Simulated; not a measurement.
# BH₃Cl (doublet): one geometry, many settings at distance Cl1–H2 along a hydrogen transfer = 1.279 Å

Aim: run BH₃Cl (doublet) at one geometry under a spread of methods and options, and see what each costs and gives.

Computed with an electronic-structure code, Gaussian basis. Level: the settings change from run to run.

12 further runs of the same task are left out: 5 for a known fault of the program, 1 for a mislabelled method, 6 that didn't finish.

## (1) The geometry

The geometry derives from fragments relaxed apart (PBE0/def2-TZVP) and kept rigid, so it is no stationary point. A hydrogen atom is moved between rigid fragments.

5 atoms, charge 0, spin multiplicity 2.

Atoms are counted from 1 here; the program's logs count them from 0.

Bond lengths: Cl1–H2 1.279 Å, B3–H4 1.191 Å, B3–H5 1.191 Å. Angles: H4–B3–H5 129.4°.

Coordinates:

```xyz
5
BClH3
Cl   -0.8543    0.0000    0.0000
H     0.4245    0.0000    0.0000
B     2.2477    0.0000    0.0000
H     2.7568    0.0000    1.0770
H     2.7568    0.0000   -1.0770
```

## (2) MP2 on ROHF/cc-pVDZ

in.yaml

```yaml
crystal:
  periodic: [false, false, false]
  atoms:
    - {symbol: Cl, position_ang: [-0.854251, 0.000000, 0.000000]}
    - {symbol: H, position_ang: [0.424549, 0.000000, 0.000000]}
    - {symbol: B, position_ang: [2.247749, 0.000000, 0.000000]}
    - {symbol: H, position_ang: [2.756822, 0.000000, 1.077008]}
    - {symbol: H, position_ang: [2.756822, 0.000000, -1.077008]}
basis:
  gaussian: {orbitals: cc-pVDZ}
magnetization: {spin_polarized: false, initial_magnetization: 1}
correlation: {method: mp2, electrons: outside_noble_gas}
scf: {lower_state_search: off}
output: {forces: true}
```

The run is started by

```bash
$ dft run in.yaml --threads 1 --pin off --events-out ev --progress --plain --max-ram 2393MiB
```

The program printed:

```text
Functional definition: HF
  name "HF"
  cite "Fock, Z. Phys. 61, 126 (1930) doi:10.1007/BF01340294"
  parent pbe
  exchange = exact_x
  correlation = 0
these checks for a lower state are left out or cut short: starts, cluster_reference, orbital_swaps, neighbouring_geometries, increment
459 factors; integrals over basis functions are off by at most 1.6e-3 eV
mean field evaluation 1: about -13218.9531 eV, gradient 1.4e1 eV
mean field evaluation 2: about -13218.9760 eV, gradient 1.4e1 eV
mean field evaluation 4: about -13220.1405 eV, gradient 1.6e0 eV
mean field evaluation 8: about -13220.1667 eV, gradient 1.3e-3 eV
mean field -13220.16666086 eV, -485.8321638357 hartree, gradient 1.5e-6 eV, S^2 0.750000; 0 other end points of the search recorded, 0 dependent functions left out
6 core orbitals not correlated: weight in the atoms' cores, before any rotation towards them, 1.000 or more for the frozen orbitals, at most 0.000 for the correlated occupied ones
reference -13220.16666086 eV, -485.8321638357 hartree; 7, 6 occupied and 34, 35 virtual orbitals, 459 factors
second order -5.99879428 eV of doubles, -0.03717655 eV of singles
the calculation of the forces begins
mean field evaluation 16: about -13220.1667 eV, gradient 1.5e-6 eV
Total energy: -13226.20263169 eV, -486.0539816723 hartree
Atom 0 at    -0.854251     0.000000     0.000000 Å, force    -1.913736     0.000000     0.000000 eV/Å
Atom 1 at     0.424549     0.000000     0.000000 Å, force     1.459757    -0.000000    -0.000000 eV/Å
Atom 2 at     2.247749     0.000000     0.000000 Å, force     0.377354     0.000000     0.000000 eV/Å
Atom 3 at     2.756822     0.000000     1.077008 Å, force     0.038313    -0.000000     0.207981 eV/Å
Atom 4 at     2.756822     0.000000    -1.077008 Å, force     0.038313     0.000000    -0.207981 eV/Å
Dipole moment:     0.529441     0.000000    -0.000000 e Å
Checks for a lower state left out: starts, cluster_reference, orbital_swaps, neighbouring_geometries, increment
```

Run time: 0.85 s. Hardware: 1 thread of Intel Xeon Platinum 8375C at 2.90GHz, shared host.

## (3) BCCD(T) on UHF/6-31G

Edit in.yaml of step 2 so:

```diff
@@ -9,6 +9,5 @@
 basis:
-  gaussian: {orbitals: cc-pVDZ}
-magnetization: {spin_polarized: false, initial_magnetization: 1}
-correlation: {method: mp2, electrons: outside_noble_gas}
-scf: {lower_state_search: off}
-output: {forces: true}
+  gaussian: {orbitals: 6-31G}
+magnetization: {spin_polarized: true, initial_magnetization: 1}
+correlation: {method: bccd_t, electrons: outside_noble_gas}
+accuracy: high
```

Same command.

The program printed:

```text
Functional definition: HF
  name "HF"
  cite "Fock, Z. Phys. 61, 126 (1930) doi:10.1007/BF01340294"
  parent pbe
  exchange = exact_x
  correlation = 0
612 factors; integrals over basis functions are off by at most 3.8e-9 eV
mean field evaluation 1: about -13217.2867 eV, gradient 1.1e1 eV
mean field evaluation 2: about -13217.2980 eV, gradient 1.1e1 eV
mean field evaluation 4: about -13218.4967 eV, gradient 1.4e0 eV
mean field evaluation 8: about -13218.5322 eV, gradient 5.6e-4 eV
mean field evaluation 16: about -13217.2868 eV, gradient 1.1e1 eV
mean field evaluation 32: about -13216.9668 eV, gradient 7.3e-3 eV
mean field -13218.53221355 eV, -485.7720990051 hartree, gradient 1.9e-8 eV, S^2 0.757726; 1 other end points of the search recorded, 0 dependent functions left out
determinant -13218.53221355 eV, -485.7720990051 hartree, with singles and doubles -13221.60833396 eV, -485.8851443451 hartree
determinant -13216.96679419 eV, -485.7145709046 hartree, with singles and doubles -13220.23681537 eV, -485.8347419664 hartree
6 core orbitals not correlated: weight in the atoms' cores, before any rotation towards them, 1.000 or more for the frozen orbitals, at most 0.000 for the correlated occupied ones
reference -13218.53221355 eV, -485.7720990051 hartree; 7, 6 occupied and 15, 16 virtual orbitals, 612 factors
second order -2.43835545 eV of doubles, -0.00000000 eV of singles
cycle   1  -3.07399909 eV  change    2.1e-3 eV  update   4.3e-3
cycle   2  -3.07208365 eV  change    1.9e-3 eV  update   6.4e-4
cycle   3  -3.07177869 eV  change    3.0e-4 eV  update   2.7e-4
cycle   4  -3.07176718 eV  change    1.2e-5 eV  update   8.3e-5
cycle   5  -3.07180807 eV  change   -4.1e-5 eV  update   2.5e-5
cycle   6  -3.07182248 eV  change   -1.4e-5 eV  update   8.8e-6
cycle   7  -3.07182601 eV  change   -3.5e-6 eV  update   3.2e-6
cycle   8  -3.07182734 eV  change   -1.3e-6 eV  update   1.2e-6
cycle   9  -3.07182757 eV  change   -2.3e-7 eV  update   4.4e-7
cycle  10  -3.07182752 eV  change    5.4e-8 eV  update   1.7e-7
cycle  11  -3.07182748 eV  change    3.6e-8 eV  update   7.0e-8
cycle  12  -3.07182745 eV  change    3.1e-8 eV  update   2.8e-8
cycle  13  -3.07182745 eV  change  -2.4e-10 eV  update   1.3e-8
cycle  14  -3.07182694 eV  change    5.1e-7 eV  update   7.8e-8
cycle  15  -3.07182682 eV  change    1.1e-7 eV  update   2.5e-8
cycle  16  -3.07182681 eV  change    1.2e-8 eV  update   7.6e-9
cycle  17  -3.07182681 eV  change   -1.4e-9 eV  update   3.3e-9
cycle  18  -3.07182681 eV  change  -7.8e-10 eV  update   1.3e-9
perturbative correction -0.04125180 eV, -0.0015159757 hartree
Total energy: -13221.64529217 eV, -485.8865025340 hartree
```

Run time: 2.1 s. Hardware: 1 thread of Intel Xeon Platinum 8375C at 2.90GHz, shared host.

From the report: ⟨S²⟩ of the determinant 0.758 (pure doublet: 0.75); correlation -3.1131 eV; largest double amplitude 0.05.

## (4) NEVPT2(3,4)/6-31G

Edit in.yaml of step 3 so:

```diff
@@ -10,4 +10,4 @@
   gaussian: {orbitals: 6-31G}
-magnetization: {spin_polarized: true, initial_magnetization: 1}
-correlation: {method: bccd_t, electrons: outside_noble_gas}
-accuracy: high
+magnetization: {spin_polarized: false, initial_magnetization: 1}
+correlation: {method: sc_nevpt2, electrons: all, active_space: {window: {electrons: 3, orbitals: 4}, states: [{multiplicity: 2, weights: [1, 1, 0.5, 1]}, {multiplicity: 4, weights: [1]}], root: 1}}
+output: {forces: true}
```

Same command.

The program printed:

```text
Functional definition: HF
  name "HF"
  cite "Fock, Z. Phys. 61, 126 (1930) doi:10.1007/BF01340294"
  parent pbe
  exchange = exact_x
  correlation = 0
591 factors; integrals over basis functions are off by at most 1.0e-7 eV
mean field evaluation 1: about -13217.2976 eV, gradient 1.4e1 eV
mean field evaluation 2: about -13217.2956 eV, gradient 1.4e1 eV
mean field evaluation 4: about -13218.4661 eV, gradient 1.4e0 eV
mean field evaluation 8: about -13218.4822 eV, gradient 1.2e-3 eV
mean field -13218.48217023 eV, -485.7702599471 hartree, gradient 2.2e-6 eV, S^2 0.750000; 0 other end points of the search recorded, 0 dependent functions left out
reference -13218.48217023 eV, -485.7702599471 hartree; 13, 12 occupied and 15, 16 virtual orbitals, 591 factors
state -13218.70547214 eV, -485.7784661406 hartree
state -13216.92699368 eV, -485.7131082628 hartree
state -13211.70007198 eV, -485.5210224333 hartree
state -13211.64031742 eV, -485.5188264938 hartree
state -13218.70547214 eV, -485.7784661406 hartree; corrected -13221.11470928 eV, -485.8670039724 hartree
state -13216.92699368 eV, -485.7131082628 hartree; corrected -13219.57725288 eV, -485.8105034920 hartree
state -13211.70007198 eV, -485.5210224333 hartree; corrected -13214.48504872 eV, -485.6233684407 hartree
state -13211.64031742 eV, -485.5188264938 hartree; corrected -13214.51809962 eV, -485.6245830390 hartree
state -13213.09653617 eV, -485.5723415456 hartree
state -13213.09653617 eV, -485.5723415456 hartree; corrected -13215.61643166 eV, -485.6649459969 hartree
state -13218.15803466 eV, -485.7583481846 hartree
state -13216.40733577 eV, -485.6940111868 hartree
state -13213.52234255 eV, -485.5879896415 hartree
state -13211.73895874 eV, -485.5224514953 hartree
state -13218.15803466 eV, -485.7583481846 hartree; corrected -13221.02607670 eV, -485.8637467854 hartree
state -13216.40733577 eV, -485.6940111868 hartree; corrected -13219.53251590 eV, -485.8088594382 hartree
state -13213.52234255 eV, -485.5879896415 hartree; corrected -13216.10746406 eV, -485.6829911047 hartree
state -13211.73895874 eV, -485.5224514953 hartree; corrected -13214.57786304 eV, -485.6267793040 hartree
state -13212.04819495 eV, -485.5338157166 hartree
state -13212.04819495 eV, -485.5338157166 hartree; corrected -13214.82963972 eV, -485.6360319265 hartree
state -13218.70547214 eV, -485.7784661406 hartree; corrected -13221.11470928 eV, -485.8670039724 hartree
state -13216.92699368 eV, -485.7131082628 hartree; corrected -13219.57725288 eV, -485.8105034920 hartree
state -13211.70007198 eV, -485.5210224333 hartree; corrected -13214.48504872 eV, -485.6233684407 hartree
state -13211.64031742 eV, -485.5188264938 hartree; corrected -13214.51809962 eV, -485.6245830390 hartree
state -13213.09653617 eV, -485.5723415456 hartree; corrected -13215.61643166 eV, -485.6649459969 hartree
1 active orbitals were swapped for others, from the solution at -13214.46970671 eV, -485.6228046323 hartree to that at -13214.71540627 eV, -485.6318339248 hartree; typed "places" are swapped only where nearly empty or full, and so, without "given_window_search", are "orbital_numbers", "shells" and a window whose orbitals a file names under [Active]
the calculation of the forces begins
WARN: the results are in doubt because the forces break the atoms' symmetry
Total energy: -13219.57725288 eV, -485.8105034920 hartree
Atom 0 at    -0.854251     0.000000     0.000000 Å, force    -1.365569    -0.000000    -0.008686 eV/Å
Atom 1 at     0.424549     0.000000     0.000000 Å, force     1.023193    -0.000000     0.016192 eV/Å
Atom 2 at     2.247749     0.000000     0.000000 Å, force     3.259954    -0.000000    -0.894269 eV/Å
Atom 3 at     2.756822     0.000000     1.077008 Å, force    -1.250412     0.000000     1.275714 eV/Å
Atom 4 at     2.756822     0.000000    -1.077008 Å, force    -1.667167    -0.000000    -0.388952 eV/Å
Dipole moment:     0.063410    -0.000000     0.035456 e Å
In doubt: the forces break the atoms' symmetry
```

Wall time 4.7 s (1 thread of Intel Xeon Platinum 8375C at 2.90GHz, shared host).

From the report: 12 determinants; active occupations (of the averaged states) 1.43, 0.87, 0.69, 0.01. The program marks this result as in doubt; its last lines say why.

## (5) CASSCF(7,6)/6-31G*

in.yaml

```yaml
crystal:
  periodic: [false, false, false]
  atoms:
    - {symbol: Cl, position_ang: [-0.854251, 0.000000, 0.000000]}
    - {symbol: H, position_ang: [0.424549, 0.000000, 0.000000]}
    - {symbol: B, position_ang: [2.247749, 0.000000, 0.000000]}
    - {symbol: H, position_ang: [2.756822, 0.000000, 1.077008]}
    - {symbol: H, position_ang: [2.756822, 0.000000, -1.077008]}
basis:
  gaussian: {orbitals: "6-31G*"}
magnetization: {spin_polarized: false, initial_magnetization: 1}
correlation: {active_space: {window: {electrons: 7, orbitals: 6}, states: [{multiplicity: 2, weights: [1, 1]}]}}
accuracy: high
```

Same command.

The program printed:

```text
Functional definition: HF
  name "HF"
  cite "Fock, Z. Phys. 61, 126 (1930) doi:10.1007/BF01340294"
  parent pbe
  exchange = exact_x
  correlation = 0
751 factors; integrals over basis functions are off by at most 4.1e-9 eV
mean field evaluation 1: about -13217.9941 eV, gradient 1.5e1 eV
mean field evaluation 2: about -13218.0141 eV, gradient 1.5e1 eV
mean field evaluation 4: about -13219.2881 eV, gradient 1.6e0 eV
mean field evaluation 8: about -13219.3133 eV, gradient 8.7e-2 eV
mean field -13219.31337933 eV, -485.8008063178 hartree, gradient 1.0e-7 eV, S^2 0.750000; 0 other end points of the search recorded, 0 dependent functions left out
reference -13219.31337933 eV, -485.8008063178 hartree; 13, 12 occupied and 27, 28 virtual orbitals, 751 factors
state -13219.87549525 eV, -485.8214636969 hartree
state -13218.33891796 eV, -485.7649955231 hartree
1 active orbitals were swapped for others, from the solution at -13219.03791953 eV, -485.7906833568 hartree to that at -13219.08344073 eV, -485.7923562303 hartree; typed "places" are swapped only where nearly empty or full, and so, without "given_window_search", are "orbital_numbers", "shells" and a window whose orbitals a file names under [Active]
1 active orbitals were swapped for others, from the solution at -13219.08344073 eV, -485.7923562303 hartree to that at -13219.10720660 eV, -485.7932296100 hartree; typed "places" are swapped only where nearly empty or full, and so, without "given_window_search", are "orbital_numbers", "shells" and a window whose orbitals a file names under [Active]
Total energy: -13219.10720660 eV, -485.7932296100 hartree
```

It took 10 s on 1 thread of Intel Xeon Platinum 8375C at 2.90GHz, shared host.

From the report: 300 determinants; active occupations (of the averaged states) 2.00, 1.98, 1.98, 0.51, 0.51, 0.02.

## (6) The runs in one table

Where basis and cores are those of an earlier UCCSDT(Q)/cc-pVDZ run (-13227.3055 eV), and the state is the same kind, the miss against it is given. † marks a result that the program doubts.

| level | correlated | functions | energy (eV) | from UCCSDT(Q) (meV) | time |
| --- | --- | --- | --- | --- | --- |
| MP2 on ROHF/cc-pVDZ | outside noble gas | 47 | -13226.2026 | 1102.9 | 0.85 s |
| BCCD(T) on UHF/6-31G | outside noble gas | 28 | -13221.6453 |  | 2.1 s |
| NEVPT2(3,4)/6-31G (excited root 1 of an average) † | all | 28 | -13219.5773 |  | 4.7 s |
| CASSCF(7,6)/6-31G* (mean of several states) |  | 40 | -13219.1072 |  | 10 s |

## (7) Summary of results

| quantity | value |
| --- | --- |
| runs | 4 |
| quickest | MP2 on ROHF/cc-pVDZ, 0.85 s |
| slowest | CASSCF(7,6)/6-31G* (mean of several states), 10 s |

**Reading.** Total energies in different bases, with other cores or another treatment of relativity can't be set against each other. CASSCF(7,6)/6-31G* (mean of several states) took 12 times as long as MP2 on ROHF/cc-pVDZ; the jobs differ in more than the method.
